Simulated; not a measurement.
# AlCN (singlet): correlated methods under varied settings at a displaced geometry (v1)

Aim: run AlCN (singlet) at one geometry under a spread of methods and options, and see what each costs and gives.

Method: the settings change from run to run; program: unnamed code, Gaussian basis.

22 further runs of the same task are left out: 4 for a known fault of the program, 7 that didn't finish, 11 set aside as unsound or not needed.

## Step 1: The system

The geometry is a PBE0/def2-TZVP stationary point (not a proven minimum) with its atoms shifted at random (size 0.040 Å).

3 atoms, charge 0, spin multiplicity 1.

Atoms are counted from 1 here; the program's logs count them from 0.

Bond lengths: Al1–C2 2.037 Å, C2–N3 1.202 Å. Angles: Al1–C2–N3 176.0°.

## Step 2: CISD/6-31G

File in.yaml:

```yaml
crystal:
  periodic: [false, false, false]
  atoms:
    - {symbol: Al, position_ang: [-0.015433, -0.009008, 1.757540]}
    - {symbol: C, position_ang: [-0.016266, -0.025151, -0.278913]}
    - {symbol: N, position_ang: [0.031698, 0.034159, -1.478627]}
basis:
  gaussian: {orbitals: 6-31G}
hamiltonian: {pseudopotentials: {relativity: scalar}}
correlation: {active_space: {ras: {orbitals: [6, 0, 18], electrons: 12, max_holes: 2, max_particles: 2}, fixed_orbitals: true}}
```

Started as:

```console
$ dft run in.yaml --threads 1 --pin off --events-out ev --progress --plain --max-ram 2393MiB
```

Output:

```text
Functional definition: HF
  name "HF"
  cite "Fock, Z. Phys. 61, 126 (1930) doi:10.1007/BF01340294"
  parent pbe
  exchange = exact_x
  correlation = 0
397 factors; integrals over basis functions are off by at most 2.0e-4 eV
mean field evaluation 1: about -9102.6503 eV, gradient 2.6e1 eV
mean field evaluation 2: about -9102.6615 eV, gradient 2.6e1 eV
mean field evaluation 4: about -9104.5869 eV, gradient 2.7e0 eV
mean field evaluation 8: about -9104.6263 eV, gradient 1.8e-4 eV
mean field evaluation 16: about -9104.6141 eV, gradient 1.3e0 eV
mean field -9104.62631312 eV, -334.5888456697 hartree, gradient 6.4e-6 eV, S^2 0.000000; 2 other end points of the search recorded, 0 dependent functions left out
reference -9104.62631312 eV, -334.5888456697 hartree; 13, 13 occupied and 18, 18 virtual orbitals, 397 factors
state -9110.67080014 eV, -334.8109764708 hartree
Total energy: -9110.67080014 eV, -334.8109764708 hartree
Relativity: scalar
```

It took 2.6 s on 1 thread of Intel Xeon at 2.50GHz, shared host.

From the report: 8,895 determinants.

## Step 3: CCSD(T) on RHF/cc-pVDZ

File in.yaml:

```yaml
crystal:
  periodic: [false, false, false]
  atoms:
    - {symbol: Al, position_ang: [-0.015433, -0.009008, 1.757540]}
    - {symbol: C, position_ang: [-0.016266, -0.025151, -0.278913]}
    - {symbol: N, position_ang: [0.031698, 0.034159, -1.478627]}
basis:
  gaussian: {orbitals: cc-pVDZ}
magnetization: {spin_polarized: false}
correlation: {method: ccsd_t, electrons: valence}
output: {forces: true}
```

Same command.

Output, cut to the lines that bear on the results:

```text
Functional definition: HF
  name "HF"
  cite "Fock, Z. Phys. 61, 126 (1930) doi:10.1007/BF01340294"
  parent pbe
[...]
453 factors; integrals over basis functions are off by at most 9.7e-4 eV
[...]
mean field -9094.64391870 eV, -334.2219994413 hartree, gradient 1.5e-6 eV, S^2 0.000000; 2 other end points of the search recorded, 0 dependent functions left out; unrestricted orbitals would lower it
[...]
7 core orbitals not correlated: weight in the atoms' cores, before any rotation towards them, 1.000 or more for the frozen orbitals, at most 0.000 for the correlated occupied ones
reference -9094.64391870 eV, -334.2219994413 hartree; 6, 6 occupied and 33, 33 virtual orbitals, 453 factors
second order -8.87563245 eV of doubles, -0.00000000 eV of singles
cycle   1  -8.74628299 eV  change    1.3e-1 eV  update   1.1e-1
[...]
cycle  11  -9.29966141 eV  change   -3.9e-6 eV  update   1.9e-6
perturbative correction -0.42111248 eV, -0.0154755981 hartree
[...]
Total energy: -9104.36469259 eV, -334.5792312926 hartree
Atom 0 at    -0.015433    -0.009008     1.757540 Å, force    -0.008299    -0.010633     0.156984 eV/Å
Atom 1 at    -0.016266    -0.025151    -0.278913 Å, force     0.085470     0.108669    -1.732203 eV/Å
Atom 2 at     0.031698     0.034159    -1.478627 Å, force    -0.077172    -0.098035     1.575219 eV/Å
Dipole moment:    -0.013677    -0.014584     0.658989 e Å
```

It took 9.5 s on 1 thread of Intel Xeon at 2.50GHz, shared host.

From the report: correlation -9.7208 eV; T1 0.015; largest double amplitude 0.11.

## Step 4: CCSD on RHF/def2-SVPD

in.yaml, as its differences from that of step 3:

```diff
@@ -7,5 +7,7 @@
 basis:
-  gaussian: {orbitals: cc-pVDZ}
+  gaussian: {orbitals: def2-SVPD}
 magnetization: {spin_polarized: false}
-correlation: {method: ccsd_t, electrons: valence}
+hamiltonian: {pseudopotentials: {relativity: scalar}}
+correlation: {method: ccsd, electrons: valence}
+scf: {omitted_lower_state_checks: [cluster_reference]}
 output: {forces: true}
```

Launched as before.

Output, cut to the lines that bear on the results:

```text
Functional definition: HF
  name "HF"
  cite "Fock, Z. Phys. 61, 126 (1930) doi:10.1007/BF01340294"
  parent pbe
[...]
610 factors; integrals over basis functions are off by at most 1.3e-3 eV
[...]
mean field -9102.23034759 eV, -334.5007955606 hartree, gradient 2.1e-6 eV, S^2 0.000000; 2 other end points of the search recorded, 0 dependent functions left out; unrestricted orbitals would lower it
7 core orbitals not correlated: weight in the atoms' cores, before any rotation towards them, 1.000 or more for the frozen orbitals, at most 0.000 for the correlated occupied ones
reference -9102.23034759 eV, -334.5007955606 hartree; 6, 6 occupied and 51, 51 virtual orbitals, 610 factors
second order -9.22156581 eV of doubles, -0.00000000 eV of singles
cycle   1  -9.03070510 eV  change    1.9e-1 eV  update   1.1e-1
[...]
cycle  11  -9.59327379 eV  change   -2.3e-6 eV  update   2.0e-6
[...]
Total energy: -9111.82362138 eV, -334.8533418698 hartree
Relativity: scalar
Atom 0 at    -0.015433    -0.009008     1.757540 Å, force    -0.007085    -0.009830     0.031739 eV/Å
Atom 1 at    -0.016266    -0.025151    -0.278913 Å, force     0.141852     0.178690    -3.101293 eV/Å
Atom 2 at     0.031698     0.034159    -1.478627 Å, force    -0.134767    -0.168860     3.069555 eV/Å
Dipole moment:    -0.016265    -0.017528     0.758557 e Å
Checks for a lower state left out: cluster_reference
```

It took 13 s on 1 thread of Intel Xeon at 2.50GHz, shared host.

From the report: correlation -9.5933 eV; T1 0.016; largest double amplitude 0.11.

## Step 5: CCSDT/cc-pVDZ

File in.yaml:

```yaml
crystal:
  periodic: [false, false, false]
  atoms:
    - {symbol: Al, position_ang: [-0.015433, -0.009008, 1.757540]}
    - {symbol: C, position_ang: [-0.016266, -0.025151, -0.278913]}
    - {symbol: N, position_ang: [0.031698, 0.034159, -1.478627]}
basis:
  gaussian: {orbitals: cc-pVDZ}
magnetization: {spin_polarized: false}
hamiltonian: {xc: {name: r2SCAN}}
correlation: {method: ccsdt, electrons: valence, diis_vectors: 12}
scf: {lower_state_search: full}
```

The command is unchanged.

Output, cut to the lines that bear on the results:

```text
Functional definition: r2SCAN
  name "r2SCAN"
  cite "Furness, Kaplan, Ning, Perdew & Sun, J. Phys. Chem. Lett. 11, 8208 (2020) doi:10.1021/acs.jpclett.0c02405"
  cite "Furness, Kaplan, Ning, Perdew & Sun, J. Phys. Chem. Lett. 11, 9248 (2020) doi:10.1021/acs.jpclett.0c03077"
  parent r2scan
[...]
835 factors; integrals over basis functions are off by at most 1.8e-7 eV
[...]
mean field -9120.40390091 eV, -335.1686613266 hartree, gradient 8.6e-7 eV, S^2 0.000000; 0 other end points of the search recorded, 0 dependent functions left out
7 core orbitals not correlated: weight in the atoms' cores, before any rotation towards them, 1.000 or more for the frozen orbitals, at most 0.000 for the correlated occupied ones
reference -9094.26774107 eV, -334.2081751683 hartree; 6, 6 occupied and 33, 33 virtual orbitals, 835 factors
second order -9.34185593 eV of doubles, -0.25885042 eV of singles
cycle   1  -8.96614595 eV  change    6.3e-1 eV  update   1.3e-1
[...]
cycle  17  -10.04333154 eV  change    5.3e-7 eV  update   3.2e-7
Total energy: -9104.31107262 eV, -334.5772607949 hartree
```

Wall time 28 s (1 thread of Intel Xeon at 2.50GHz, shared host).

From the report: correlation -10.0433 eV; T1 0.013; largest double amplitude 0.11. The orbitals are Kohn-Sham ones, so correlation energy and T1 don't compare with those on Hartree-Fock orbitals.

## Step 6: CASSCF(4,3)/6-31G

File in.yaml:

```yaml
crystal:
  periodic: [false, false, false]
  atoms:
    - {symbol: Al, position_ang: [-0.015433, -0.009008, 1.757540]}
    - {symbol: C, position_ang: [-0.016266, -0.025151, -0.278913]}
    - {symbol: N, position_ang: [0.031698, 0.034159, -1.478627]}
basis:
  gaussian: {orbitals: 6-31G}
correlation: {active_space: {window: {electrons: 4, orbitals: 3}}}
```

The command is unchanged.

Output:

```text
Functional definition: HF
  name "HF"
  cite "Fock, Z. Phys. 61, 126 (1930) doi:10.1007/BF01340294"
  parent pbe
  exchange = exact_x
  correlation = 0
397 factors; integrals over basis functions are off by at most 2.0e-4 eV
mean field evaluation 1: about -9090.7226 eV, gradient 2.6e1 eV
mean field evaluation 2: about -9090.7338 eV, gradient 2.5e1 eV
mean field evaluation 4: about -9092.6570 eV, gradient 2.7e0 eV
mean field evaluation 8: about -9092.6964 eV, gradient 1.8e-4 eV
mean field evaluation 16: about -9092.6839 eV, gradient 1.3e0 eV
mean field -9092.69640165 eV, -334.1504295097 hartree, gradient 6.4e-6 eV, S^2 0.000000; 2 other end points of the search recorded, 0 dependent functions left out
reference -9092.69640165 eV, -334.1504295097 hartree; 13, 13 occupied and 18, 18 virtual orbitals, 397 factors
state -9093.67458849 eV, -334.1863772130 hartree
Total energy: -9093.67458849 eV, -334.1863772130 hartree
```

Run time: 4.3 s. Hardware: 1 thread of Intel Xeon at 2.50GHz, shared host.

From the report: 9 determinants; active occupations 1.99, 1.92, 0.09.

## Step 7: The runs in one table

```
                                 level  correlated  functions  energy (eV)   time
           CISD/6-31G (relativity set)     valence         31   -9110.6708  2.6 s
                CCSD(T) on RHF/cc-pVDZ     valence         46   -9104.3647  9.5 s
CCSD on RHF/def2-SVPD (relativity set)     valence         64   -9111.8236   13 s
    CCSDT/cc-pVDZ (on r2SCAN orbitals)     valence         46   -9104.3111   28 s
                     CASSCF(4,3)/6-31G                     31   -9093.6746  4.3 s
```

## Step 8: Results

```
quantity                                     value
    runs                                         5
quickest        CISD/6-31G (relativity set), 2.6 s
 slowest  CCSDT/cc-pVDZ (on r2SCAN orbitals), 28 s
```

In words: Total energies in different bases, with other cores or another treatment of relativity can't be set against each other. CCSDT/cc-pVDZ (on r2SCAN orbitals) took 11 times as long as CISD/6-31G (relativity set); the jobs differ in more than the method.
